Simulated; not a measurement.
**HF/3-21G run of H2O2 (hydrogen peroxide)**

What is the vertical ionisation energy of H2O2 (hydrogen peroxide) at HF/3-21G? 

Program for the calculation: unnamed code.

38 further runs of the same task are left out: 38 set aside as unsound or not needed.

**Experimental background.**

Hydrogen peroxide is a twisted chain in which a single O–O bond joins two hydroxyl groups turned out of a common plane. In the gas the O–O bond is 1.4518 ± 0.0006 Å long and the O–H bond 0.962 ± 0.001 Å, with an H–O–O angle of 100.0 ± 0.1° and a dihedral angle of 113.7 ± 0.2° [2]. These are equilibrium parameters, fitted to the rotational constants of HOOH, HOOD and DOOD after coupled-cluster corrections for vibration [2]. They can be compared directly with a computed minimum, though they are not wholly independent of theory.

The measured rotational constants describe the vibrating molecule. For the ground state of HOOH, A, B and C are 301730.35, 26168.41 and 25158.11 MHz, and for DOOD 165084.51, 23328.73 and 22018.50 MHz, all quoted from earlier work [2]. Vibrational averaging places them below the constants of the static equilibrium structure, so a calculation at the minimum should give larger ones.

The two hydroxyl groups can also tunnel through the trans barrier between mirror-image forms, which splits the ground state. In HOOD, studied by submillimetre and far-infrared spectroscopy in a flowing gas of mixed isotopologues at room temperature, the splitting is 173461.54 ± 0.02 MHz [2], or roughly 6 cm⁻¹. The fit includes interaction between the two sublevels and gives each its own constants: A, B and C are 212836.71, 24848.38 and 23397.99 MHz in the lower, and 212665.34, 24812.97 and 23447.92 MHz in the upper, with fit uncertainties below 0.1 MHz [2]. A static calculation has no such splitting; it appears only when the torsional motion is solved on the potential. It also depends strongly on isotope, and in HOOH is roughly twice as large.

The infrared bands belong to H₂O₂ in ices and are doubtful as frequencies of the free molecule. After electron-irradiated water ice had been warmed to 170 K and most of the water had sublimed, the residue showed the asymmetric bend at 1389 cm⁻¹, the symmetric bend at 1454 cm⁻¹ and their combination at 2848 cm⁻¹ [3]. In the crystalline water ice at 12 K the combination band lay at 2851 ± 2 cm⁻¹ and was about 45 cm⁻¹ wide [3]. Hydrogen bonding stiffens the bends, the asymmetric one most, and so puts them well above their gas-phase positions. H₂¹⁸O₂, formed at 10 K in an ice grown from acetylene, ¹⁸O₂ and hydrogen atoms, absorbed at 832 and 1384 cm⁻¹ in reflection–absorption spectra [1]; the lower band is probably the O–O stretch.

Sources

[1] "Formation of complex molecules in translucent clouds: Acetaldehyde, vinyl alcohol, ketene, and ethanol via nonenergetic processing of C2H2 ice" (2020, arXiv:2002.06971)
[2] "Accidental Interaction in the Torsional Spectrum of Singly Deuterated Hydrogen Peroxide HOOD" (2021, arXiv:2105.09186)
[3] "Formation of Hydrogen, Oxygen, and Hydrogen Peroxide in Electron Irradiated Crystalline Water Ice" (2005, arXiv:astro-ph/0511548)

This is context; the session makes no direct comparison.

## 1. The structure to begin with

H2O2: 4 atoms, total charge 0, spin state singlet. As SMILES, `OO`. The coordinates come from a PBE0-D4/def2-TZVP relaxation.

Bond lengths: O1–O2 1.426 Å, O1–H3 0.965 Å, O2–H4 0.965 Å. Angles: O1–O2–H4 101.1°, O2–O1–H3 101.1°.

## 2. A single-point energy at HF/3-21G

The input, molecule.yaml:

```yaml
crystal:
  periodic: [false, false, false]
  atoms:
    - {symbol: O, position_ang: [-0.486800, -0.581100, 0.030600]}
    - {symbol: O, position_ang: [0.048300, 0.728400, 0.206900]}
    - {symbol: H, position_ang: [0.186400, -1.117000, 0.467400]}
    - {symbol: H, position_ang: [0.252100, 0.969800, -0.704900]}
basis:
  gaussian:
    orbitals: 3-21G.json
hamiltonian:
  xc: hf
accuracy: high
output: {orbitals: {seedname: orbitals}}
```

The basis set 3-21G is read from a file made from the Basis Set Exchange's data (not shown).

Command:

```
$ dft run molecule.yaml --threads 1 --pin off --max-ram 3480MiB --events-out events.jsonl --progress --plain --runs-dir runs
```

What it wrote:

```text
Warning: RAYON_NUM_THREADS=1 ignored (pool sized by the plan → 1); use --threads N
Functional definition: HF
  name "HF"
  exchange = exact_x
  correlation = 0
374 factors; integrals over basis functions are off by at most 3.2e-9 eV
mean field evaluation 1: about -4079.4562 eV, gradient 1.8e1 eV
mean field evaluation 2: about -4079.4562 eV, gradient 1.8e1 eV
mean field evaluation 4: about -4080.1520 eV, gradient 1.3e0 eV
mean field evaluation 8: about -4080.1568 eV, gradient 7.5e-4 eV
mean field -4080.15676170 eV, -149.9429953628 hartree, gradient 5.0e-8 eV, S^2 0.000000; 0 other end points of the search recorded, 0 dependent functions left out
reference -4080.15676170 eV, -149.9429953628 hartree; 9, 9 occupied and 13, 13 virtual orbitals, 374 factors
Total energy: -4080.15676170 eV, -149.9429953628 hartree
```

It took 0.06 s on 1 thread of Arm Neoverse V2, shared host.

## 3. The doublet cation

The input, job.yaml:

```yaml
basis:
  gaussian:
    orbitals: 3-21G.json
crystal:
  periodic: [false, false, false]
  atoms:
    - {symbol: O, position_ang: [-0.486800, -0.581100, 0.030600]}
    - {symbol: O, position_ang: [0.048300, 0.728400, 0.206900]}
    - {symbol: H, position_ang: [0.186400, -1.117000, 0.467400]}
    - {symbol: H, position_ang: [0.252100, 0.969800, -0.704900]}
total_charge: 1
magnetization:
  spin_polarized: true
  initial_magnetization: 1
hamiltonian:
  xc: hf
accuracy: high
output: {orbitals: {seedname: orbitals}}
```

The basis set 3-21G is read from a file made from the Basis Set Exchange's data (not shown).

Command:

```
$ dft run job.yaml --threads 1 --pin off --max-ram 3480MiB --events-out events.jsonl --progress --plain --runs-dir runs
```

What it wrote:

```text
Warning: RAYON_NUM_THREADS=1 ignored (pool sized by the plan → 1); use --threads N
[... 4 set-up lines as earlier in the session ...]
374 factors; integrals over basis functions are off by at most 3.2e-9 eV
mean field evaluation 1: about -4068.1051 eV, gradient 1.6e1 eV
mean field evaluation 2: about -4068.1008 eV, gradient 1.6e1 eV
mean field evaluation 4: about -4069.0482 eV, gradient 1.0e0 eV
mean field evaluation 8: about -4069.0545 eV, gradient 5.4e-2 eV
mean field evaluation 16: about -4069.7063 eV, gradient 4.2e-2 eV
mean field evaluation 32: about -4069.6997 eV, gradient 2.8e-1 eV
mean field evaluation 64: about -4069.7061 eV, gradient 3.2e-8 eV
mean field -4069.70609358 eV, -149.5589403934 hartree, gradient 2.0e-8 eV, S^2 0.788900; 4 other end points of the search recorded, 0 dependent functions left out
reference -4069.70609358 eV, -149.5589403934 hartree; 9, 8 occupied and 13, 14 virtual orbitals, 374 factors
Total energy: -4069.70609358 eV, -149.5589403934 hartree
```

It took 0.16 s on 1 thread of Arm Neoverse V2, shared host.

## 4. Outcome

Level: HF/3-21G.

```
                                          quantity          value
                        singlet H2O2: total energy  -149.94300 Eh
                         singlet H2O2: HOMO energy      -12.54 eV
                         singlet H2O2: LUMO energy        6.97 eV
                       singlet H2O2: HOMO–LUMO gap       19.51 eV
                      doublet cation: total energy  -149.55894 Eh
doublet cation: HOMO energy (highest over α and β)      -23.91 eV
 doublet cation: LUMO energy (lowest over α and β)       -7.84 eV
                              doublet cation: ⟨S²⟩          0.789
vertical ionisation energy (to the doublet cation)      10.451 eV
```

In words: The vertical ionisation energy comes to 10.45 eV (241 kcal/mol). −ε(HOMO) before ionisation, 12.54 eV, is 2.09 eV above this ionisation energy.
